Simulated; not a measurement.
# The cluster BeBr2+ (doublet): single points with varied inputs

Aim: run the cluster BeBr2+ (doublet) under a spread of inputs, and see what each costs and gives.

Method: the settings change from run to run; program: unnamed code, Gaussian basis.

### 1 The geometry

An earlier PBE0-D4 in a triple-zeta def2 set relaxation fixed the geometry.

3 atoms, charge 1, spin multiplicity 2.

Atoms are counted from 1 here; the program's logs count them from 0.

Bond lengths: Be1–Br2 1.980 Å, Be1–Br3 1.980 Å. Angles: Br2–Be1–Br3 179.9°.

### 2 revPBE/aug-cc-pVDZ

Options: charge 0, multiplicity 1, a grid of angular degree 47, D4 dispersion.

in.yaml reads:

```yaml
crystal:
  periodic: [false, false, false]
  atoms:
    - {symbol: Be, position_ang: [0.000673, 0.000458, 0.000177]}
    - {symbol: Br, position_ang: [0.219135, 0.455187, -1.914923]}
    - {symbol: Br, position_ang: [-0.219808, -0.455655, 1.914746]}
basis:
  gaussian: {orbitals: aug-cc-pVDZ, final_grid: {core_spheres: 20, valence_spheres: 16, degree: 47}}
hamiltonian: {xc: {name: revPBE}, dispersion: d4}
scf: {omitted_lower_state_checks: [starts]}
output: {forces: true}
```

On the command line:

```sh
$ dft run in.yaml --threads 4 --pin off --events-out ev --progress --plain --max-ram 3916MiB
```

What it wrote:

```text
Functional definition: revPBE
  name "revPBE"
  cite "Zhang & Yang, Phys. Rev. Lett. 80, 890 (1998) doi:10.1103/PhysRevLett.80.890"
  cite "Perdew, Burke & Ernzerhof, Phys. Rev. Lett. 77, 3865 (1996) doi:10.1103/PhysRevLett.77.3865"
  parameter kappa = 1.245
  parameter beta = 0.06672455060314922
  exchange = pbe_x(kappa = kappa, mu = beta*pi^2/3)
  correlation = pbe_c(beta = beta)
these checks for a lower state are left out or cut short: starts
1063 factors; their error is unknown
mean field evaluation 1: about -140483.7490 eV, gradient 1.2e1 eV
mean field evaluation 2: about -140483.5795 eV, gradient 1.5e1 eV
mean field evaluation 4: about -140484.2137 eV, gradient 1.3e0 eV
mean field evaluation 8: about -140484.1686 eV, gradient 5.1e-4 eV
mean field -140484.16857940 eV, -5162.6979717034 hartree, gradient 2.7e-5 eV, S^2 0.000000; 0 other end points of the search recorded, 0 dependent functions left out
the calculation of the forces begins
reference -140484.16864253 eV, -5162.6979740235 hartree; 37, 37 occupied and 58, 58 virtual orbitals, 1063 factors
Total energy: -140484.30470692 eV, -5162.7029742975 hartree
Atom 0 at     0.000673     0.000458     0.000177 Å, force    -0.001544    -0.001118    -0.000022 eV/Å
Atom 1 at     0.219135     0.455187    -1.914923 Å, force    -0.025300    -0.053541     0.227477 eV/Å
Atom 2 at    -0.219808    -0.455655     1.914746 Å, force     0.026843     0.054659    -0.227455 eV/Å
Dipole moment:     0.000445     0.000308     0.000097 e Å
Checks for a lower state left out: starts
```

It took 0.5 s on 4 threads of AMD EPYC 9B45, shared host.

Largest force 0.235 eV/Å, dipole 0.00 D.

### 3 SVWN5/def2-TZVPP

Options: restricted open-shell orbitals, a point charge of -1.00 e beside it.

in.yaml reads:

```yaml
crystal:
  periodic: [false, false, false]
  atoms:
    - {symbol: Be, position_ang: [0.000673, 0.000458, 0.000177]}
    - {symbol: Br, position_ang: [0.219135, 0.455187, -1.914923]}
    - {symbol: Br, position_ang: [-0.219808, -0.455655, 1.914746]}
basis:
  gaussian: {orbitals: def2-TZVPP, point_charges: [{charge: -1.00, position_ang: [3.955, -0.879, -0.411]}]}
total_charge: 1
magnetization: {spin_polarized: false, initial_magnetization: 1}
hamiltonian: {xc: {name: SVWN5}}
scf: {omitted_lower_state_checks: [starts]}
output: {forces: true}
```

Same command.

What it wrote, cut to the lines that bear on the results:

```text
Functional definition: SVWN5
  name "SVWN5"
  cite "Dirac, Proc. Camb. Phil. Soc. 26, 376 (1930) doi:10.1017/S0305004100016108"
  cite "Slater, Phys. Rev. 81, 385 (1951) doi:10.1103/PhysRev.81.385"
  cite "Vosko, Wilk & Nusair, Can. J. Phys. 58, 1200 (1980) doi:10.1139/p80-159"
[...]
893 factors; their error is unknown
[...]
mean field -140291.69765272 eV, -5155.6247956092 hartree, gradient 2.3e-6 eV, S^2 0.750000; 0 other end points of the search recorded, 0 dependent functions left out
[...]
reference -140291.69768384 eV, -5155.6247967530 hartree; 37, 36 occupied and 78, 79 virtual orbitals, 893 factors
Total energy: -140291.69768384 eV, -5155.6247967530 hartree
Atom 0 at     0.000673     0.000458     0.000177 Å, force     0.612546    -0.177658     0.089270 eV/Å
Atom 1 at     0.219135     0.455187    -1.914923 Å, force     0.156837    -0.050190     0.042376 eV/Å
Atom 2 at    -0.219808    -0.455655     1.914746 Å, force     0.042457     0.029723    -0.149960 eV/Å
Dipole moment:     0.238959    -0.026760    -0.121534 e Å
Checks for a lower state left out: starts
```

Run time: 0.65 s. Hardware: 4 threads of AMD EPYC 9B45, shared host.

Largest force 0.644 eV/Å.

### 4 wB97M-V/def2-SVPD

Options: a point charge of 1.00 e beside it, relativity set to none, the search for lower states set to full.

in.yaml reads:

```yaml
crystal:
  periodic: [false, false, false]
  atoms:
    - {symbol: Be, position_ang: [0.000673, 0.000458, 0.000177]}
    - {symbol: Br, position_ang: [0.219135, 0.455187, -1.914923]}
    - {symbol: Br, position_ang: [-0.219808, -0.455655, 1.914746]}
basis:
  gaussian: {orbitals: def2-SVPD, point_charges: [{charge: 1.00, position_ang: [3.745, -0.966, -0.125]}]}
total_charge: 1
magnetization: {spin_polarized: true, initial_magnetization: 1}
hamiltonian: {xc: {name: wB97M-V}, pseudopotentials: {relativity: none}}
scf: {lower_state_search: full}
output: {forces: true}
```

Same command.

What it wrote, cut to the lines that bear on the results:

```text
Functional definition: wB97M-V
  name "wB97M-V"
  cite "Mardirossian & Head-Gordon, J. Chem. Phys. 144, 214110 (2016) doi:10.1063/1.4952647"
  cite "Becke, J. Chem. Phys. 107, 8554 (1997) doi:10.1063/1.475007"
  cite "Vydrov & Van Voorhis, J. Chem. Phys. 133, 244103 (2010) doi:10.1063/1.3521275"
  # Of w^i u^j: cxij and so on, Table III.
[...]
  gx(w, u) = 1 - cx + cx01*u + cx10*w
  gss(w, u) = css00 + css04*u^4 + css10*w + css20*w^2 + css43*w^4*u^3
  gos(w, u) = cos00 + cos10*w + (cos20 + cos21*u)*w^2 + (cos60 + cos61*u)*w^6
[...]
      + integral(e_c_pw_mod_opposite_spin*gos(b97_w_opposite, b97_u_opposite)) + vv10(b, c)
940 factors; integrals over basis functions are off by at most 1.8e-4 eV
257 factors; integrals over basis functions are off by at most 4.0e-5 eV
[...]
mean field -140457.96228871 eV, -5161.7349082839 hartree, gradient 3.2e-7 eV, S^2 0.768516; 10 other end points of the search recorded, 0 dependent functions left out
[...]
reference -140457.96239087 eV, -5161.7349120380 hartree; 37, 36 occupied and 57, 58 virtual orbitals, 940 factors
Total energy: -140457.96239087 eV, -5161.7349120380 hartree
Atom 0 at     0.000673     0.000458     0.000177 Å, force    -0.601788     0.339870    -0.668662 eV/Å
Atom 1 at     0.219135     0.455187    -1.914923 Å, force     0.046920    -0.130929     0.442508 eV/Å
Atom 2 at    -0.219808    -0.455655     1.914746 Å, force    -0.039102    -0.069631     0.298258 eV/Å
Dipole moment:    -0.316907     0.015734     0.258692 e Å
```

Wall time 18 s (4 threads of AMD EPYC 9B45, shared host).

Largest force 0.962 eV/Å, ⟨S²⟩ 0.769.

### 5 MP2/cc-pVDZ

Set apart from the defaults: multiplicity 4, relativity set to scalar.

in.yaml reads:

```yaml
crystal:
  periodic: [false, false, false]
  atoms:
    - {symbol: Be, position_ang: [0.000673, 0.000458, 0.000177]}
    - {symbol: Br, position_ang: [0.219135, 0.455187, -1.914923]}
    - {symbol: Br, position_ang: [-0.219808, -0.455655, 1.914746]}
basis:
  gaussian: {orbitals: cc-pVDZ}
total_charge: 1
magnetization: {spin_polarized: true, initial_magnetization: 3}
hamiltonian: {xc: {name: HF}, pseudopotentials: {relativity: scalar}}
correlation: {method: mp2}
scf: {omitted_lower_state_checks: [starts]}
output: {forces: true}
```

Same command.

What it wrote, cut to the lines that bear on the results:

```text
Functional definition: HF
  name "HF"
  cite "Fock, Z. Phys. 61, 126 (1930) doi:10.1007/BF01340294"
  parent pbe
[...]
760 factors; integrals over basis functions are off by at most 6.8e-4 eV
[...]
mean field -141725.19850885 eV, -5208.3049804105 hartree, gradient 6.6e-10 eV, S^2 3.768866; 0 other end points of the search recorded, 0 dependent functions left out
18 core orbitals not correlated: weight in the atoms' cores, before any rotation towards them, 1.000 or more for the frozen orbitals, at most 0.000 for the correlated occupied ones
reference -141725.19850885 eV, -5208.3049804105 hartree; 20, 17 occupied and 30, 33 virtual orbitals, 760 factors
second order -6.38825681 eV of doubles, -0.00000000 eV of singles
[...]
Total energy: -141731.58676566 eV, -5208.5397445181 hartree
Relativity: scalar
Atom 0 at     0.000673     0.000458     0.000177 Å, force     0.072885     0.049724     0.020707 eV/Å
Atom 1 at     0.219135     0.455187    -1.914923 Å, force     0.189450     0.443883    -1.981209 eV/Å
Atom 2 at    -0.219808    -0.455655     1.914746 Å, force    -0.262334    -0.493606     1.960501 eV/Å
Dipole moment:    -0.027129    -0.018535    -0.007529 e Å
Checks for a lower state left out: starts
```

Wall time 2.3 s (4 threads of AMD EPYC 9B45, shared host).

Largest force 2.039 eV/Å, ⟨S²⟩ 3.769.

### 6 All runs side by side

| level | charge | multiplicity | geometry | functions | energy (eV) | time |
| --- | --- | --- | --- | --- | --- | --- |
| revPBE/aug-cc-pVDZ | 0 | 1 | relaxed | 95 | -140484.305 | 0.5 s |
| SVWN5/def2-TZVPP | 1 | 2 | relaxed, point charge | 115 | -140291.698 | 0.65 s |
| wB97M-V/def2-SVPD | 1 | 2 | relaxed, point charge | 94 | -140457.962 | 18 s |
| MP2/cc-pVDZ | 1 | 4 | relaxed | 68 | -141731.587 | 2.3 s |

### 7 Summary of results

| quantity | value |
| --- | --- |
| runs | 4 |
| quickest | revPBE/aug-cc-pVDZ, 0.5 s |
| slowest | wB97M-V/def2-SVPD, 18 s |

The runs differ in state or geometry as well as level, so their energies can't be set against each other. wB97M-V/def2-SVPD took 35 times as long as revPBE/aug-cc-pVDZ. The jobs differ in tasks and options as well as level.
